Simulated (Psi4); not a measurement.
# C2H3F (SMILES C=CF) at wB97M-V/def2-TZVP

What is the vertical ionisation energy of C2H3F at wB97M-V/def2-TZVP? The job is set up through a Python script.

The results are computed with Psi4 1.11.

1 further run of the same task is left out (set aside as unsound or not needed).

**What was measured.**

From NIST CCCBDB, for the gas: dipole moment 1.43 D.

The runs below are set against these values where they give the same quantity.

### Step 1. The molecule

C2H3F has 6 atoms, charge 0, and is taken as a singlet. As SMILES, `C=CF`. Geometry: relaxed at PBE0-D4/def2-TZVP.

Bond lengths: C1–C2 1.316 Å, C2–F3 1.336 Å, C1–H4 1.082 Å, C1–H5 1.081 Å, C2–H6 1.084 Å. Angles: C1–C2–F3 122.3°, C1–C2–H6 125.7°, F3–C2–H6 112.0°, C2–C1–H4 121.6°, C2–C1–H5 119.2°, H4–C1–H5 119.2°.

### Step 2. A single-point energy at wB97M-V/def2-TZVP

Contents of c2h3f.xyz:

```xyz
6
C2H3F
C     -0.536200     0.076400    -0.442800
C      0.490000    -0.016300     0.376600
F      0.966200    -1.192400     0.795500
H     -1.043900    -0.803300    -0.816600
H     -0.880200     1.054100    -0.749700
H      1.046100     0.817400     0.790700
```

Contents of run.py:

```python
import psi4

psi4.set_memory(1600000000)
psi4.set_num_threads(1)
psi4.set_output_file('psi4.out', False)

with open('c2h3f.xyz') as f:
    atoms = ''.join(f.readlines()[2:])
molecule = psi4.geometry('0 1\n' + atoms + 'symmetry c1\nno_reorient\nno_com')

options = {'puream': True, 'e_convergence': 1e-09, 'd_convergence': 1e-08, 'scf_type': 'pk', 'dft_radial_points': 99, 'dft_spherical_points': 590}
psi4.set_options(options)

E = psi4.energy('wb97m-v/def2-TZVP', molecule=molecule)
print(f'total energy {E:.8f} hartree = {E * 27.211386:.5f} eV')
```

Launch:

```sh
$ python run.py
```

psi4.out:

```text
Psi4 1.11 release

   => Loading Basis Set <=

    Name: DEF2-TZVP
    Role: ORBITAL
    Keyword: BASIS

         ---------------------------------------------------------
                                   SCF
                              RKS Reference
                        1 Threads,   1525 MiB Core
         ---------------------------------------------------------

  ==> Geometry <==

    Molecular point group: c1
    Full point group: C1

    Geometry (in Angstrom), charge = 0, multiplicity = 1:

       Center              X                  Y                   Z               Mass
    ------------   -----------------  -----------------  -----------------  -----------------
         C           -0.536200000000     0.076400000000    -0.442800000000    12.000000000000
         C            0.490000000000    -0.016300000000     0.376600000000    12.000000000000
         F            0.966200000000    -1.192400000000     0.795500000000    18.998403162730
         H           -1.043900000000    -0.803300000000    -0.816600000000     1.007825032230
         H           -0.880200000000     1.054100000000    -0.749700000000     1.007825032230
         H            1.046100000000     0.817400000000     0.790700000000     1.007825032230

  Running in c1 symmetry.

  Rotational constants: A =      2.09679  B =      0.25354  C =      0.22621 [cm^-1]
  Rotational constants: A =  62860.24809  B =   7601.06252  C =   6781.74217 [MHz]
  Nuclear repulsion =   67.793297819280994

  Charge       = 0
  Multiplicity = 1
  Electrons    = 24
  Nalpha       = 12
  Nbeta        = 12

  ==> Algorithm <==

  SCF Algorithm Type is PK.
  DIIS enabled.
  MOM disabled.
  Fractional occupation disabled.
  Guess Type is SAD.
  Energy threshold   = 1.00e-09
  Density threshold  = 1.00e-08
  Integral threshold = 1.00e-12

  ==> Primary Basis <==

  Basis Set: DEF2-TZVP
    Blend: DEF2-TZVP
    Number of shells: 45
    Number of basis functions: 111
    Number of Cartesian functions: 126
    Spherical Harmonics?: true
    Max angular momentum: 3

  ==> DFT Potential <==

   => LibXC <=

    Version 7.1.2

   => Composite Functional: WB97M-V <=

    wB97M-V Hyb-GGA Exchange-Correlation Functional

    Deriv               =              1
    GGA                 =           TRUE
    Meta                =           TRUE

    Exchange Hybrid     =           TRUE
    MP2 Hybrid          =          FALSE

   => Exchange-Correlation Functionals <=

    1.0000   wB97M-V exchange-correlation functional

   => Exact (HF) Exchange <=

    0.8500            HF,LR [omega = 0.3000]
    0.1500               HF

   => LibXC Density Thresholds  <==

    XC_HYB_MGGA_XC_WB97M_V:  1.00E-13

   => VV10 Non-Local Parameters <=

    VV10 B              =     6.0000E+00
    VV10 C              =     1.0000E-02

   => Molecular Quadrature <=

    Radial Scheme          =       TREUTLER
    Pruning Scheme         =           NONE
    Nuclear Scheme         =       TREUTLER

    Blocking Scheme        =         OCTREE
    BS radius alpha        =              1
    Pruning alpha          =              1
    Radial Points          =             99
    Spherical Points       =            590
    Total Points           =         335940
    Total Blocks           =           2441
    Max Points             =            256
    Max Functions          =            110
    Weights Tolerance      =       1.00E-15

  ==> Integral Setup <==

  Using in-core PK algorithm.
   Calculation information:
      Number of atoms:                   6
      Number of AO shells:              45
      Number of primitives:             78
      Number of atomic orbitals:       126
      Number of basis functions:       111

      Integral cutoff                 1.00e-12
      Number of threads:                 1

  Performing in-core PK
  Using 57967308 doubles for integral storage.
  We computed 513026 shell quartets total.
  Whereas there are 536130 unique shell quartets.

  Computing range-separated integrals for PK
  We computed 513026 wK shell quartets total.
  Whereas there are 536130 wK unique shell quartets.

  ==> DiskJK: Disk-Based J/K Matrices <==

    J tasked:                  Yes
    K tasked:                  Yes
    wK tasked:                 Yes
    Omega:               3.000E-01
    Memory [MiB]:             1029
    Schwarz Cutoff:          1E-12

  Cached 4.8% of DFT collocation blocks in 0.107 [GiB].

  Minimum eigenvalue in the overlap matrix is 1.8363301983E-04.
  Reciprocal condition number of the overlap matrix is 2.6776870998E-05.
    Using symmetric orthogonalization.

  ==> Pre-Iterations <==

  SCF Guess: Superposition of Atomic Densities via on-the-fly atomic UHF (no occupation information).

   -------------------------
    Irrep   Nso     Nmo
   -------------------------
     A        111     111
   -------------------------
    Total     111     111
   -------------------------

  ==> Iterations <==

                        Total Energy        Delta E     RMS |[F,P]|

   @RKS iter SAD:  -177.19838628569815   -1.77198e+02   0.00000e+00
   @RKS iter   1:  -177.71441481649438   -5.16029e-01   4.57989e-03 ADIIS/DIIS
   @RKS iter   2:  -177.77654828775539   -6.21335e-02   3.16853e-03 ADIIS/DIIS
   @RKS iter   3:  -177.83322353258356   -5.66752e-02   4.23295e-04 ADIIS/DIIS
   @RKS iter   4:  -177.83426198445329   -1.03845e-03   1.76628e-04 ADIIS/DIIS
   @RKS iter   5:  -177.83444014657965   -1.78162e-04   3.15250e-05 DIIS
   @RKS iter   6:  -177.83444689235685   -6.74578e-06   1.67094e-05 DIIS
   @RKS iter   7:  -177.83444830160002   -1.40924e-06   5.24567e-06 DIIS
   @RKS iter   8:  -177.83444858602530   -2.84425e-07   9.16749e-07 DIIS
   @RKS iter   9:  -177.83444859889366   -1.28684e-08   1.85850e-07 DIIS
   @RKS iter  10:  -177.83444859930455   -4.10893e-10   2.96584e-08 DIIS
   @RKS iter  11:  -177.83444859931535   -1.08002e-11   4.43853e-09 DIIS
  Energy and wave function converged.

  ==> Post-Iterations <==

   Electrons on quadrature grid:
      Ntotal   =   23.9999999912 ; deviation = -8.782e-09

    Orbital Energies [Eh]
    ---------------------

    Doubly Occupied:

       1A    -24.913717     2A    -10.429809     3A    -10.343094
       4A     -1.363008     5A     -0.898412     6A     -0.727395
       7A     -0.645185     8A     -0.596112     9A     -0.580728
      10A     -0.514404    11A     -0.482729    12A     -0.369175

    Virtual:

      13A      0.089540    14A      0.131634    15A      0.145738
      16A      0.170551    17A      0.182724    18A      0.251257
      19A      0.274845    20A      0.278745    21A      0.350636
      22A      0.366726    23A      0.375758    24A      0.411831
      25A      0.461824    26A      0.494519    27A      0.524820
      28A      0.611466    29A      0.620427    30A      0.637256
      31A      0.719701    32A      0.746210    33A      0.799699
      34A      0.819663    35A      0.853394    36A      0.956936
      37A      0.957175    38A      1.040806    39A      1.059835
      40A      1.175505    41A      1.181275    42A      1.276491
      43A      1.317683    44A      1.437130    45A      1.491527
      46A      1.587341    47A      1.648970    48A      1.662484
      49A      1.745210    50A      1.789425    51A      1.823144
      52A      1.881672    53A      1.886496    54A      2.001986
      55A      2.044329    56A      2.140486    57A      2.259776
      58A      2.267478    59A      2.366166    60A      2.384062
      61A      2.427076    62A      2.498938    63A      2.547682
      64A      2.625950    65A      2.628291    66A      2.673758
      67A      2.789033    68A      2.837550    69A      2.844326
      70A      2.905177    71A      3.007701    72A      3.041884
      73A      3.108686    74A      3.128359    75A      3.136077
      76A      3.162984    77A      3.207728    78A      3.282372
      79A      3.348278    80A      3.391163    81A      3.429975
      82A      3.474094    83A      3.539818    84A      3.636679
      85A      3.717613    86A      3.891500    87A      3.967974
      88A      3.975855    89A      4.130252    90A      4.211615
      91A      4.393115    92A      4.413720    93A      4.595171
      94A      4.675856    95A      4.884601    96A      5.351701
      97A      6.995433    98A      6.999956    99A      7.097843
     100A      7.133974   101A      7.350423   102A      7.487611
     103A      7.558898   104A      8.457439   105A      8.526008
     106A      8.884194   107A      8.993487   108A      9.112411
     109A     22.316315   110A     23.018054   111A     57.613561

    Final Occupation by Irrep:
              A
    DOCC [    12 ]
    NA   [    12 ]
    NB   [    12 ]

  @RKS Final Energy:  -177.83444859931535

   => Energetics <=

    Nuclear Repulsion Energy =             67.7932978192809941
    One-Electron Energy =                -377.5392333522064519
    Two-Electron Energy =                 147.8224559782740926
    DFT Exchange-Correlation Energy =     -16.0090236647731459
    Empirical Dispersion Energy =           0.0000000000000000
    VV10 Nonlocal Energy =                  0.0980546201091368
    Total Energy =                       -177.8344485993153512

Computation Completed

Properties will be evaluated at   0.000000,   0.000000,   0.000000 [a0]

Properties computed using the SCF density matrix

 Multipole Moments:

 ------------------------------------------------------------------------------------
     Multipole            Electronic (a.u.)      Nuclear  (a.u.)        Total (a.u.)
 ------------------------------------------------------------------------------------

 L = 1.  Multiply by 2.5417464519 to convert [e a0] to [Debye]
 Dipole X            :        -14.4044556           14.2496688           -0.1547868
 Dipole Y            :         18.0646753          -17.5797442            0.4849311
 Dipole Z            :        -11.4527894           11.3132234           -0.1395660
 Magnitude           :                                                    0.5278218

 ------------------------------------------------------------------------------------

	total time  =         70 seconds =       1.17 minutes
```

Standard output:

```text
total energy -177.83444860 hartree = -4839.12182 eV
```

It took 70 s on 1 thread of Intel Xeon 6975P-C (Granite Rapids), shared host; peak memory 0.78 GiB.

(Part 1 of 2 ends here.)
